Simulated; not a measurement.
ScAl3 (Cu3Au type, Pm-3m), DFT-r²SCAN with PAW potentials, all energies at zero smearing, with the estimated change up to a 700 eV cutoff added, with one set of potentials and settings (totals compare only within such a set). Cell of 4 atoms (3 Al, 1 Sc): -3763.771 eV.

```csv
element,reference phase,E (eV/atom)
Al,"Fm-3m, 1 atoms in the cell",-540.4083
Sc,"P6_3/mmc, 2 atoms in the cell",-2140.5738
```

Formation energy per atom, worked out: (-3763.771 − 3×(-540.4083) − 1×(-2140.5738))/4 = -0.493 eV/atom (-48 kJ per mol of atoms), at 0 K, without zero-point energy or fitted corrections.

Measured, for comparison: ΔH_f (eV/atom) -0.45 [room temperature; 298 K; as given in Amanda Wang, Ryan Kingsbury, Matthew McDermott et al., Scientific Reports (2021), doi:10.1038/s41598-021-94550-5] against -0.49. The calculation is for a static lattice.

The r²SCAN relaxation kept the symmetry of its start; of distortions, only those at the zone centre were tested. The run is not spin-polarised. The references are the lowest solids computed at this level, not always the standard phases.

Potentials: the later of the program's two PAW sets.
